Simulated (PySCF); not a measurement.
The aim was a calculation of CH$_{4}$S, charge -1, doublet, at the geometry of the source list (a state made from the parent by changing its charge; the spin is typed, not shown lowest) (in this run its highest filled SCF level lies above zero, so its values depend strongly on the basis, on diffuse functions most of all) with PBE0/6-31G* (PySCF).

Input for PySCF:
```python
from pyscf import gto, scf, dft

mol = gto.M(
    atom='''
C    -0.504200   -0.012300    0.008300
S     1.128500    0.789100   -0.087100
H    -0.605500   -0.527600    0.959000
H    -1.239600    0.782800   -0.061800
H    -0.623300   -0.701600   -0.821700
H     1.844000   -0.330500    0.003300
''',
    basis='6-31g*',
    charge=-1,
    spin=1,
    verbose=4,
)

mf = dft.UKS(mol)
mf.xc = '0.25*HF + PBE, PBE'
mf.kernel()
```

The log (banner, timings and long lists left out):

```
PySCF version 2.14.0

[INPUT] verbose = 4
[INPUT] num. atoms = 6
[INPUT] num. electrons = 27
[INPUT] charge = -1
[INPUT] spin (= nelec alpha-beta = 2S) = 1
[INPUT] symmetry False subgroup None
[INPUT] Mole.unit = angstrom
[INPUT] Symbol           X                Y                Z      unit          X                Y                Z       unit  Magmom
[INPUT]  1 C     -0.504200000000  -0.012300000000   0.008300000000 AA   -0.952799912006  -0.023243631332   0.015684726834 Bohr   0.0
[INPUT]  2 S      1.128500000000   0.789100000000  -0.087100000000 AA    2.132555931572   1.491182884894  -0.164595145450 Bohr   0.0
[INPUT]  3 H     -0.605500000000  -0.527600000000   0.959000000000 AA   -1.144229168424  -0.997019503321   1.812247353458 Bohr   0.0
[INPUT]  4 H     -1.239600000000   0.782800000000  -0.061800000000 AA   -2.342504504011   1.479277610310  -0.116785074498 Bohr   0.0
[INPUT]  5 H     -0.623300000000  -0.701600000000  -0.821700000000 AA   -1.177866293441  -1.325831848995  -1.552787956555 Bohr   0.0
[INPUT]  6 H      1.844000000000  -0.330500000000   0.003300000000 AA    3.484654973698  -0.624554484169   0.006236096211 Bohr   0.0

nuclear repulsion = 56.4056319252181
number of shells = 22
number of NR pGTOs = 94
number of NR cGTOs = 40
basis = 6-31g*
ecp = {}

******** <class 'pyscf.dft.uks.UKS'> ********
method = UKS
initial guess = minao
damping factor = 0
level_shift factor = 0
DIIS = <class 'pyscf.scf.diis.CDIIS'>
diis_start_cycle = 1
diis_space = 8
diis_damp = 0
SCF conv_tol = 1e-09
SCF conv_tol_grad = None
SCF max_cycles = 50
direct_scf = True
direct_scf_tol = 1e-13
number electrons alpha = 14  beta = 13
XC library pyscf.dft.libxc version 7.1.2
    S. Lehtola, C. Steigemann, M. J. T. Oliveira, and M. A. L. Marques,  SoftwareX 7, 1–5 (2018)
XC functionals = 0.25*HF + PBE, PBE
    J. P. Perdew, K. Burke, and M. Ernzerhof,  Phys. Rev. Lett. 77, 3865 (1996)
    J. P. Perdew, K. Burke, and M. Ernzerhof,  Phys. Rev. Lett. 78, 1396 (1997)
    J. P. Perdew, K. Burke, and M. Ernzerhof,  Phys. Rev. Lett. 77, 3865 (1996)
    J. P. Perdew, K. Burke, and M. Ernzerhof,  Phys. Rev. Lett. 78, 1396 (1997)
radial grids:
    Treutler-Ahlrichs [JCP 102, 346 (1995); DOI:10.1063/1.469408] (M4) radial grids

becke partition: Becke, JCP 88, 2547 (1988); DOI:10.1063/1.454033
pruning grids: <function nwchem_prune>
grids dens level: 3
symmetrized grids: False
atomic radii adjust function: <function treutler_atomic_radii_adjust>
small_rho_cutoff = 0
Set gradient conv threshold to 3.16228e-05
tot grids = 72232
init E= -446.282156067739

cycle= 1 E= -446.15792533819  delta_E= 0.124  |g|= 0.467  |ddm|= 2.66
cycle= 2 E= -446.155322050533  delta_E= 0.0026  |g|= 0.506  |ddm|= 4.09
cycle= 3 E= -446.311623258974  delta_E= -0.156  |g|= 0.034  |ddm|= 1.95
cycle= 4 E= -446.312493936162  delta_E= -0.000871  |g|= 0.024  |ddm|= 0.304
cycle= 5 E= -446.312972020791  delta_E= -0.000478  |g|= 0.00646  |ddm|= 0.129
cycle= 6 E= -446.313121290565  delta_E= -0.000149  |g|= 0.0043  |ddm|= 0.156
cycle= 7 E= -446.313220634404  delta_E= -9.93e-05  |g|= 0.00194  |ddm|= 0.182
cycle= 8 E= -446.313244467272  delta_E= -2.38e-05  |g|= 0.000442  |ddm|= 0.125
cycle= 9 E= -446.313244880105  delta_E= -4.13e-07  |g|= 0.000142  |ddm|= 0.0123
cycle= 10 E= -446.313244917285  delta_E= -3.72e-08  |g|= 4.69e-05  |ddm|= 0.00204
cycle= 11 E= -446.313244921305  delta_E= -4.02e-09  |g|= 2.14e-05  |ddm|= 0.000586
cycle= 12 E= -446.313244922117  delta_E= -8.12e-10  |g|= 5.08e-06  |ddm|= 0.000223
Extra cycle  E= -446.313244922155  delta_E= -3.83e-11  |g|= 3.07e-06  |ddm|= 4.35e-05
converged SCF energy = -446.313244922155  <S^2> = 0.75346015  2S+1 = 2.0034572
```

Why isn't this the intended calculation, and what should change?

The exchange weights add up to more than one. The run ends without an error, but with the wrong result: -446.31324 Eh against -438.36307 Eh for the correct input (-7.95 Eh). Signs: functional in use 0.25*HF + PBE, PBE in place of pbe0. Mend: '0.25*HF + 0.75*PBE, PBE'.
```diff
 mf = dft.UKS(mol)
-mf.xc = '0.25*HF + PBE, PBE'
+mf.xc = 'pbe0'
 mf.kernel()
```
